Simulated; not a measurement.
# SiH₃+ (triplet): one geometry, many settings at distance Si1–H2 = 3.363 Å

What do other methods and options give for SiH₃+ (triplet) at this geometry, and how long do they take?

Program: an electronic-structure code, Gaussian basis. Level of theory: the settings change from run to run. These are calculated values, not measurements.

15 further runs of the same task are left out: 11 that didn't finish, 4 set aside as unsound or not needed.

**1. The geometry**

The geometry derives from a PBE0/def2-TZVP stationary point (not a proven minimum). One bond is set to the value named and the two fragments are kept rigid.

4 atoms, charge 1, spin multiplicity 3.

Atoms are counted from 1 here; the program's logs count them from 0.

Bond lengths: Si1–H3 1.694 Å, Si1–H4 1.694 Å. Angles: H3–Si1–H4 30.1°.

**2. NEVPT2(6,6)/STO-3G**

File in.yaml:

```yaml
crystal:
  periodic: [false, false, false]
  atoms:
    - {symbol: Si, position_ang: [0.000000, 0.120174, -0.048463]}
    - {symbol: H, position_ang: [0.000000, -2.794089, -1.726806]}
    - {symbol: H, position_ang: [0.439321, -0.277238, 1.538591]}
    - {symbol: H, position_ang: [-0.439321, -0.277238, 1.538591]}
basis:
  gaussian: {orbitals: STO-3G}
total_charge: 1
magnetization: {spin_polarized: false, initial_magnetization: 2}
correlation: {method: sc_nevpt2, electrons: outside_noble_gas, active_space: {window: {electrons: 6, orbitals: 6}}}
```

Started as:

```
dft run in.yaml --threads 1 --pin off --events-out ev --progress --plain --max-ram 2393MiB
```

Standard output:

```text
Functional definition: HF
  name "HF"
  cite "Fock, Z. Phys. 61, 126 (1930) doi:10.1007/BF01340294"
  parent pbe
  exchange = exact_x
  correlation = 0
128 factors; integrals over basis functions are off by at most 2.0e-5 eV
mean field evaluation 1: about -7805.4914 eV, gradient 3.6e0 eV
mean field evaluation 2: about -7805.4991 eV, gradient 3.6e0 eV
mean field evaluation 4: about -7805.7644 eV, gradient 1.2e0 eV
mean field evaluation 8: about -7805.7979 eV, gradient 3.4e-5 eV
mean field evaluation 16: about -7805.0213 eV, gradient 2.4e-5 eV
mean field evaluation 32: about -7805.0213 eV, gradient 5.7e-6 eV
mean field -7805.79785761 eV, -286.8577803073 hartree, gradient 1.4e-6 eV, S^2 2.000000; 6 other end points of the search recorded, 0 dependent functions left out
reference -7805.79785761 eV, -286.8577803073 hartree; 9, 7 occupied and 3, 5 virtual orbitals, 128 factors
state -7806.84918971 eV, -286.8964160494 hartree
state -7806.84918971 eV, -286.8964160494 hartree; corrected -7806.99932388 eV, -286.9019333782 hartree
state -7806.82578459 eV, -286.8955559270 hartree
state -7806.82578459 eV, -286.8955559270 hartree; corrected -7807.07623268 eV, -286.9047597248 hartree
state -7806.82578459 eV, -286.8955559270 hartree; corrected -7807.07623268 eV, -286.9047597248 hartree
WARN: the results are in doubt because another end's mean lies 0.023 eV lower, and its corrected mean 0.077 eV higher
Total energy: -7807.07623268 eV, -286.9047597248 hartree
In doubt: another end's mean lies 0.023 eV lower, and its corrected mean 0.077 eV higher
```

It took 0.45 s on 1 thread of AMD EPYC 7R43, shared host.

From the report: 192 determinants; active occupations 1.97, 1.94, 1.00, 1.00, 0.05, 0.03. The program marks this result as in doubt; its last lines say why.

**3. MP2 on UHF/STO-3G**

File in.yaml:

```yaml
crystal:
  periodic: [false, false, false]
  atoms:
    - {symbol: Si, position_ang: [0.000000, 0.120174, -0.048463]}
    - {symbol: H, position_ang: [0.000000, -2.794089, -1.726806]}
    - {symbol: H, position_ang: [0.439321, -0.277238, 1.538591]}
    - {symbol: H, position_ang: [-0.439321, -0.277238, 1.538591]}
basis:
  gaussian: {orbitals: STO-3G, point_charges: [{charge: 1.00, position_ang: [3.440, 0.101, 0.278]}]}
total_charge: 1
magnetization: {spin_polarized: true, initial_magnetization: 2}
correlation: {method: mp2, electrons: valence}
scf: {lower_state_search: off}
```

The command is unchanged.

Standard output:

```text
Functional definition: HF
  name "HF"
  cite "Fock, Z. Phys. 61, 126 (1930) doi:10.1007/BF01340294"
  parent pbe
  exchange = exact_x
  correlation = 0
these checks for a lower state are left out or cut short: stability, starts, cluster_reference, orbital_swaps, neighbouring_geometries, increment
128 factors; integrals over basis functions are off by at most 2.0e-5 eV
mean field evaluation 1: about -7801.4811 eV, gradient 3.8e0 eV
mean field evaluation 2: about -7801.4892 eV, gradient 3.8e0 eV
mean field evaluation 4: about -7801.8485 eV, gradient 3.5e-1 eV
mean field evaluation 8: about -7801.8515 eV, gradient 2.4e-6 eV
mean field -7801.85151587 eV, -286.7127549232 hartree, gradient 4.2e-6 eV, S^2 2.001549; 0 other end points of the search recorded, 0 dependent functions left out
5 core orbitals not correlated: weight in the atoms' cores, before any rotation towards them, 1.000 or more for the frozen orbitals, at most 0.000 for the correlated occupied ones
reference -7801.85151587 eV, -286.7127549232 hartree; 4, 2 occupied and 3, 5 virtual orbitals, 128 factors
second order -0.89019846 eV of doubles, -0.00000000 eV of singles
Total energy: -7802.74171433 eV, -286.7454691133 hartree
Checks for a lower state left out: stability, starts, cluster_reference, orbital_swaps, neighbouring_geometries, increment
```

Wall time 0.06 s (1 thread of AMD EPYC 7R43, shared host).

From the report: ⟨S²⟩ of the determinant 2.002 (pure triplet: 2.00).

**4. NEVPT4(SD)(6,6)/6-31G**

File in.yaml:

```yaml
crystal:
  periodic: [false, false, false]
  atoms:
    - {symbol: Si, position_ang: [0.000000, 0.120174, -0.048463]}
    - {symbol: H, position_ang: [0.000000, -2.794089, -1.726806]}
    - {symbol: H, position_ang: [0.439321, -0.277238, 1.538591]}
    - {symbol: H, position_ang: [-0.439321, -0.277238, 1.538591]}
basis:
  gaussian: {orbitals: 6-31G}
total_charge: 1
magnetization: {spin_polarized: false, initial_magnetization: 2}
correlation: {method: fic_nevpt4_sd, electrons: outside_noble_gas, active_space: {window: {electrons: 6, orbitals: 6}, states: [{multiplicity: 3, weights: [0.5, 1, 0.5, 1]}, {multiplicity: 5, weights: [1]}], root: 2}}
scf: {lower_state_search: off}
```

Launched as before.

Standard output:

```text
Functional definition: HF
  name "HF"
  cite "Fock, Z. Phys. 61, 126 (1930) doi:10.1007/BF01340294"
  parent pbe
  exchange = exact_x
  correlation = 0
these checks for a lower state are left out or cut short: stability, starts, cluster_reference, orbital_swaps, neighbouring_geometries, increment
396 factors; integrals over basis functions are off by at most 4.6e-8 eV
mean field evaluation 1: about -7892.7751 eV, gradient 7.8e0 eV
mean field evaluation 2: about -7892.7774 eV, gradient 7.7e0 eV
mean field evaluation 4: about -7894.7378 eV, gradient 1.7e0 eV
mean field evaluation 8: about -7894.8036 eV, gradient 1.3e-1 eV
mean field -7894.80401372 eV, -290.1286962139 hartree, gradient 2.1e-6 eV, S^2 2.000000; 0 other end points of the search recorded, 0 dependent functions left out
reference -7894.80401372 eV, -290.1286962139 hartree; 9, 7 occupied and 10, 12 virtual orbitals, 396 factors
state -7895.42884487 eV, -290.1516583350 hartree
state -7894.63087623 eV, -290.1223335285 hartree
state -7893.03837601 eV, -290.0638102247 hartree
state -7891.35253564 eV, -290.0018567340 hartree
state -7895.42884487 eV, -290.1516583350 hartree; corrected -7896.47698915 eV, -290.1901769270 hartree
state -7894.63087623 eV, -290.1223335285 hartree; corrected -7895.60809453 eV, -290.1582456384 hartree
state -7893.03837601 eV, -290.0638102247 hartree; corrected -7893.87260502 eV, -290.0944675756 hartree
state -7891.35253564 eV, -290.0018567340 hartree; corrected -7892.46055327 eV, -290.0425756307 hartree
state -7892.90134102 eV, -290.0587742819 hartree
state -7892.90134102 eV, -290.0587742819 hartree; corrected -7893.72731425 eV, -290.0891282381 hartree
Total energy: -7893.87260502 eV, -290.0944675756 hartree
Checks for a lower state left out: stability, starts, cluster_reference, orbital_swaps, neighbouring_geometries, increment
```

It took 0.78 s on 1 thread of AMD EPYC 7R43, shared host.

From the report: 200 determinants; active occupations (of the averaged states) 1.99, 1.56, 1.00, 0.64, 0.57, 0.24.

**5. BCCD on ROHF/def2-TZVP**

File in.yaml:

```yaml
crystal:
  periodic: [false, false, false]
  atoms:
    - {symbol: Si, position_ang: [0.000000, 0.120174, -0.048463]}
    - {symbol: H, position_ang: [0.000000, -2.794089, -1.726806]}
    - {symbol: H, position_ang: [0.439321, -0.277238, 1.538591]}
    - {symbol: H, position_ang: [-0.439321, -0.277238, 1.538591]}
basis:
  gaussian: {orbitals: def2-TZVP}
total_charge: 1
magnetization: {spin_polarized: false, initial_magnetization: 2}
correlation: {method: bccd, electrons: valence}
accuracy: high
scf: {lower_state_search: off}
```

The command is unchanged.

Standard output:

```text
Functional definition: HF
  name "HF"
  cite "Fock, Z. Phys. 61, 126 (1930) doi:10.1007/BF01340294"
  parent pbe
  exchange = exact_x
  correlation = 0
these checks for a lower state are left out or cut short: stability, starts, cluster_reference, orbital_swaps, neighbouring_geometries, increment
866 factors; integrals over basis functions are off by at most 3.9e-9 eV
mean field evaluation 1: about -7893.9495 eV, gradient 9.5e0 eV
mean field evaluation 2: about -7893.9572 eV, gradient 9.5e0 eV
mean field evaluation 4: about -7896.3988 eV, gradient 1.6e0 eV
mean field evaluation 8: about -7896.4202 eV, gradient 1.7e-1 eV
mean field evaluation 16: about -7896.4208 eV, gradient 2.7e-7 eV
mean field -7896.42077752 eV, -290.1881111878 hartree, gradient 1.4e-8 eV, S^2 2.000000; 0 other end points of the search recorded, 0 dependent functions left out
5 core orbitals not correlated: weight in the atoms' cores, before any rotation towards them, 1.000 or more for the frozen orbitals, at most 0.000 for the correlated occupied ones
reference -7896.42077752 eV, -290.1881111878 hartree; 4, 2 occupied and 46, 48 virtual orbitals, 866 factors
second order -2.27938757 eV of doubles, -0.06389889 eV of singles
cycle   1  -2.80530335 eV  change   -4.6e-1 eV  update   5.9e-2
cycle   2  -2.98997102 eV  change   -1.8e-1 eV  update   2.3e-2
cycle   3  -3.00149228 eV  change   -1.2e-2 eV  update   6.2e-3
cycle   4  -3.00273479 eV  change   -1.2e-3 eV  update   1.7e-3
cycle   5  -3.00250169 eV  change    2.3e-4 eV  update   7.5e-4
cycle   6  -3.00253138 eV  change   -3.0e-5 eV  update   4.7e-4
cycle   7  -3.00273733 eV  change   -2.1e-4 eV  update   3.0e-4
cycle   8  -3.00263783 eV  change    1.0e-4 eV  update   1.3e-4
cycle   9  -3.00262387 eV  change    1.4e-5 eV  update   5.8e-5
cycle  10  -3.00263455 eV  change   -1.1e-5 eV  update   3.4e-5
cycle  11  -3.00263224 eV  change    2.3e-6 eV  update   1.9e-5
cycle  12  -3.00262806 eV  change    4.2e-6 eV  update   9.3e-6
cycle  13  -3.00262827 eV  change   -2.1e-7 eV  update   4.6e-6
cycle  14  -3.00263246 eV  change   -4.2e-6 eV  update   2.3e-6
cycle  15  -3.00263282 eV  change   -3.7e-7 eV  update   7.4e-7
cycle  16  -3.00263251 eV  change    3.1e-7 eV  update   2.6e-7
cycle  17  -3.00263242 eV  change    9.5e-8 eV  update   1.0e-7
cycle  18  -3.00263240 eV  change    2.0e-8 eV  update   4.8e-8
cycle  19  -3.00263238 eV  change    1.6e-8 eV  update   2.9e-8
cycle  20  -3.00263238 eV  change    3.6e-9 eV  update   2.1e-8
cycle  21  -3.00263229 eV  change    9.3e-8 eV  update   6.1e-8
cycle  22  -3.00263226 eV  change    2.9e-8 eV  update   2.3e-8
cycle  23  -3.00263225 eV  change    7.2e-9 eV  update   8.5e-9
cycle  24  -3.00263225 eV  change    2.0e-9 eV  update   4.8e-9
cycle  25  -3.00263225 eV  change   6.3e-10 eV  update   2.9e-9
cycle  26  -3.00263225 eV  change  -3.8e-10 eV  update   1.7e-9
cycle  27  -3.00263225 eV  change  -2.3e-10 eV  update  8.3e-10
cycle  28  -3.00263225 eV  change   1.0e-10 eV  update  3.7e-10
Total energy: -7899.42340977 eV, -290.2984558876 hartree
Checks for a lower state left out: stability, starts, cluster_reference, orbital_swaps, neighbouring_geometries, increment
```

Run time: 2.3 s. Hardware: 1 thread of AMD EPYC 7R43, shared host; peak memory 0.27 GiB.

From the report: correlation -3.0026 eV; largest double amplitude 0.10.

(Continued in part 2 of 2.)
